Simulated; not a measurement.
**AlBH (doublet): one geometry, many settings**

What do other methods and options give for AlBH (doublet) at this geometry, and how long do they take?

The runs use an electronic-structure code, Gaussian basis; the settings change from run to run.

19 further runs of the same task are left out: 5 that didn't finish, 14 set aside as unsound or not needed. Runs told in other sessions of the task aren't counted.

## (1) The system

The geometry is a PBE0/def2-TZVP stationary point (not a proven minimum) of the parent state, kept for this charge and spin.

3 atoms, charge 0, spin multiplicity 2.

Atoms are counted from 1 here; the program's logs count them from 0.

Bond lengths: B1–Al2 1.941 Å, B1–H3 1.185 Å. Angles: Al2–B1–H3 180.0°.

## (2) CISD/STO-3G

in.yaml

```yaml
crystal:
  periodic: [false, false, false]
  atoms:
    - {symbol: B, position_ang: [0.000000, 0.000000, 0.251900]}
    - {symbol: Al, position_ang: [0.000000, 0.000000, -1.688900]}
    - {symbol: H, position_ang: [0.000000, 0.000000, 1.437000]}
basis:
  gaussian: {orbitals: STO-3G}
magnetization: {spin_polarized: false, initial_magnetization: 1}
correlation: {active_space: {ras: {orbitals: [3, 1, 5], electrons: 7, max_holes: 2, max_particles: 2}, fixed_orbitals: true}}
```

Command:

```
$ dft run in.yaml --threads 1 --pin off --events-out ev --progress --plain --max-ram 2393MiB
```

The log of the run:

```text
Functional definition: HF
  name "HF"
  cite "Fock, Z. Phys. 61, 126 (1930) doi:10.1007/BF01340294"
  parent pbe
  exchange = exact_x
  correlation = 0
166 factors; integrals over basis functions are off by at most 1.5e-4 eV
mean field evaluation 1: about -7176.4899 eV, gradient 9.6e0 eV
mean field evaluation 2: about -7176.4976 eV, gradient 9.6e0 eV
mean field evaluation 4: about -7177.3051 eV, gradient 4.1e-1 eV
mean field evaluation 8: about -7177.3054 eV, gradient 9.8e-7 eV
mean field evaluation 16: about -7170.7568 eV, gradient 1.3e-5 eV
mean field evaluation 32: about -7174.4960 eV, gradient 9.8e-6 eV
mean field evaluation 64: about -7177.3119 eV, gradient 4.0e-4 eV
mean field -7177.30541782 eV, -263.7611091524 hartree, gradient 9.4e-6 eV, S^2 0.750000; 9 other end points of the search recorded, 0 dependent functions left out
reference -7177.30541782 eV, -263.7611091524 hartree; 10, 9 occupied and 5, 6 virtual orbitals, 166 factors
state -7179.15496134 eV, -263.8290786232 hartree
Total energy: -7179.15496134 eV, -263.8290786232 hartree
```

Wall time 0.18 s (1 thread of Arm Neoverse V2, shared host).

From the report: 188 determinants.

## (3) MRCISD+Q(relaxed)(5,4)/6-31G

in.yaml

```yaml
crystal:
  periodic: [false, false, false]
  atoms:
    - {symbol: B, position_ang: [0.000000, 0.000000, 0.251900]}
    - {symbol: Al, position_ang: [0.000000, 0.000000, -1.688900]}
    - {symbol: H, position_ang: [0.000000, 0.000000, 1.437000]}
basis:
  gaussian: {orbitals: 6-31G}
magnetization: {spin_polarized: false, initial_magnetization: 1}
correlation: {method: fic_mrcisd_q_relaxed, electrons: valence, active_space: {window: {electrons: 5, orbitals: 4}}}
accuracy: high
```

The command is unchanged.

The log of the run, shortened:

```text
Functional definition: HF
  name "HF"
  cite "Fock, Z. Phys. 61, 126 (1930) doi:10.1007/BF01340294"
  parent pbe
[...]
519 factors; integrals over basis functions are off by at most 2.9e-9 eV
[...]
mean field -7265.81021089 eV, -267.0136003073 hartree, gradient 3.4e-8 eV, S^2 0.750000; 7 other end points of the search recorded, 0 dependent functions left out
reference -7265.81021089 eV, -267.0136003073 hartree; 10, 9 occupied and 14, 15 virtual orbitals, 519 factors
state -7266.23119550 eV, -267.0290712060 hartree
contracted CI cycle   1: correlation -0.00000000 eV, -0.0000000000 hartree, residual 7.53e0 eV
contracted CI cycle   2: correlation -1.69349348 eV, -0.0622347376 hartree, residual 2.10e0 eV
contracted CI cycle   3: correlation -1.82705064 eV, -0.0671428726 hartree, residual 9.14e-1 eV
[...]
contracted CI cycle  11: correlation -1.93222606 eV, -0.0710079980 hartree, residual 1.09e-3 eV
contracted CI cycle  12: correlation -1.93222610 eV, -0.0710079994 hartree, residual 3.53e-4 eV
contracted CI cycle  13: correlation -1.93222610 eV, -0.0710079995 hartree, residual 1.26e-4 eV
contracted CI cycle  14: correlation -1.93222610 eV, -0.0710079996 hartree, residual 5.30e-5 eV
contracted CI cycle  15: correlation -1.93222610 eV, -0.0710079996 hartree, residual 2.23e-5 eV
contracted CI cycle  16: correlation -1.93222610 eV, -0.0710079996 hartree, residual 9.78e-6 eV
contracted CI cycle  17: correlation -1.93222610 eV, -0.0710079996 hartree, residual 3.80e-6 eV
contracted CI cycle  18: correlation -1.93222610 eV, -0.0710079996 hartree, residual 1.31e-6 eV
state -7266.17448511 eV, -267.0269871378 hartree; corrected -7268.24383074 eV, -267.1030341869 hartree
state -7266.23119550 eV, -267.0290712060 hartree; corrected -7268.26536191 eV, -267.1038254432 hartree
[...]
Total energy: -7268.26536191 eV, -267.1038254432 hartree
```

It took 2.4 s on 1 thread of Arm Neoverse V2, shared host.

From the report: 12 determinants; active occupations 2.00, 1.98, 1.00, 0.02.

## (4) BCCD on UHF/6-31G

in.yaml

```yaml
crystal:
  periodic: [false, false, false]
  atoms:
    - {symbol: B, position_ang: [0.000000, 0.000000, 0.251900]}
    - {symbol: Al, position_ang: [0.000000, 0.000000, -1.688900]}
    - {symbol: H, position_ang: [0.000000, 0.000000, 1.437000]}
basis:
  gaussian: {orbitals: 6-31G, point_charges: [{charge: 0.50, position_ang: [3.131, -0.609, 0.675]}]}
magnetization: {spin_polarized: true, initial_magnetization: 1}
correlation: {method: bccd, electrons: outside_noble_gas}
scf: {lower_state_search: light}
```

Same command.

The log of the run, shortened:

```text
Functional definition: HF
  name "HF"
  cite "Fock, Z. Phys. 61, 126 (1930) doi:10.1007/BF01340294"
  parent pbe
[...]
296 factors; integrals over basis functions are off by at most 2.5e-4 eV
[...]
mean field -7266.12671981 eV, -267.0252317955 hartree, gradient 2.6e-6 eV, S^2 1.449092; 27 other end points of the search recorded, 0 dependent functions left out
determinant -7266.12671981 eV, -267.0252317955 hartree, with singles and doubles -7268.28334910 eV, -267.1044864600 hartree
determinant -7265.74199576 eV, -267.0110934475 hartree, with singles and doubles -7268.10707101 eV, -267.0980083598 hartree
determinant -7265.73525561 eV, -267.0108457515 hartree, with singles and doubles -7268.10154783 eV, -267.0978053866 hartree
determinant -7265.73199634 eV, -267.0107259756 hartree, with singles and doubles -7268.13201870 eV, -267.0989251703 hartree
[...]
determinant -7265.73199634 eV, -267.0107259756 hartree, with singles and doubles -7268.21810750 eV, -267.1020888756 hartree
determinant -7265.69624418 eV, -267.0094121078 hartree, with singles and doubles -7268.25547489 eV, -267.1034621019 hartree
determinant -7265.66558771 eV, -267.0082855035 hartree, with singles and doubles -7268.26753487 eV, -267.1039052979 hartree
determinant -7265.64989126 eV, -267.0077086693 hartree, with singles and doubles -7268.00564509 eV, -267.0942810258 hartree
6 core orbitals not correlated: weight in the atoms' cores, before any rotation towards them, 1.000 or more for the frozen orbitals, at most 0.000 for the correlated occupied ones
reference -7266.12671981 eV, -267.0252317955 hartree; 4, 3 occupied and 14, 15 virtual orbitals, 296 factors
second order -1.43651269 eV of doubles, -0.00000000 eV of singles
cycle   1  -2.17818679 eV  change   -2.0e-4 eV  update   1.9e-2
[...]
cycle  26  -2.16888630 eV  change   -1.8e-7 eV  update   8.7e-6
Total energy: -7268.29560611 eV, -267.1049368968 hartree
```

It took 3 s on 1 thread of Arm Neoverse V2, shared host.

From the report: ⟨S²⟩ of the determinant 1.449 (pure doublet: 0.75); correlation -2.1689 eV; largest double amplitude 0.23. 

## (5) CCSDT on ROHF/def2-SVP

in.yaml

```yaml
crystal:
  periodic: [false, false, false]
  atoms:
    - {symbol: B, position_ang: [0.000000, 0.000000, 0.251900]}
    - {symbol: Al, position_ang: [0.000000, 0.000000, -1.688900]}
    - {symbol: H, position_ang: [0.000000, 0.000000, 1.437000]}
basis:
  gaussian: {orbitals: def2-SVP}
magnetization: {spin_polarized: false, initial_magnetization: 1}
correlation: {method: ccsdt, electrons: outside_noble_gas}
output: {forces: true}
```

The command is unchanged.

The log of the run, shortened:

```text
Functional definition: HF
  name "HF"
  cite "Fock, Z. Phys. 61, 126 (1930) doi:10.1007/BF01340294"
  parent pbe
[...]
593 factors; integrals over basis functions are off by at most 2.1e-7 eV
[...]
mean field -7264.00094252 eV, -266.9471109211 hartree, gradient 1.8e-6 eV, S^2 0.750000; 7 other end points of the search recorded, 0 dependent functions left out
[...]
determinant -7264.00094252 eV, -266.9471109211 hartree, with singles and doubles -7267.70625718 eV, -267.0832787231 hartree
determinant -7262.87196188 eV, -266.9056216477 hartree, with singles and doubles -7266.71200695 eV, -267.0467407010 hartree
determinant -7260.44821856 eV, -266.8165507236 hartree, with singles and doubles -7264.94023296 eV, -266.9816292081 hartree
unrestricted determinant -7264.31438416 eV, -266.9586296887 hartree, S^2 1.4513
6 core orbitals not correlated: weight in the atoms' cores, before any rotation towards them, 1.000 or more for the frozen orbitals, at most 0.000 for the correlated occupied ones
reference -7264.00094252 eV, -266.9471109211 hartree; 4, 3 occupied and 27, 28 virtual orbitals, 593 factors
second order -2.76035677 eV of doubles, -0.04053420 eV of singles
cycle   1  -3.40618394 eV  change   -6.0e-1 eV  update   8.0e-2
[...]
cycle  20  -3.82918859 eV  change   -1.1e-7 eV  update   4.3e-7
[...]
Total energy: -7267.83013112 eV, -267.0878310064 hartree
Atom 0 at     0.000000     0.000000     0.251900 Å, force    -0.000000    -0.000000     2.702851 eV/Å
Atom 1 at     0.000000     0.000000    -1.688900 Å, force     0.000000     0.000000    -3.236683 eV/Å
Atom 2 at     0.000000     0.000000     1.437000 Å, force     0.000000    -0.000000     0.533832 eV/Å
Dipole moment:    -0.000000    -0.000000     0.341221 e Å
```

Run time: 22 s. Hardware: 1 thread of Arm Neoverse V2, shared host; peak memory 0.3 GiB.

From the report: correlation -3.8292 eV; T1 0.020; largest double amplitude 0.13.

## (6) All runs side by side

| level | correlated | functions | energy (eV) | time |
| --- | --- | --- | --- | --- |
| CISD/STO-3G | outside noble gas | 15 | -7179.1550 | 0.18 s |
| MRCISD+Q(relaxed)(5,4)/6-31G | valence | 24 | -7268.2654 | 2.4 s |
| BCCD on UHF/6-31G (beside a point charge) | outside noble gas | 24 | -7268.2956 | 3 s |
| CCSDT on ROHF/def2-SVP | outside noble gas | 37 | -7267.8301 | 22 s |

## (7) What came out

| quantity | value |
| --- | --- |
| runs | 4 |
| quickest | CISD/STO-3G, 0.18 s |
| slowest | CCSDT on ROHF/def2-SVP, 22 s |

In words: Total energies in different bases, with other cores or another treatment of relativity can't be set against each other. CCSDT on ROHF/def2-SVP took 120 times as long as CISD/STO-3G; the jobs differ in more than the method.
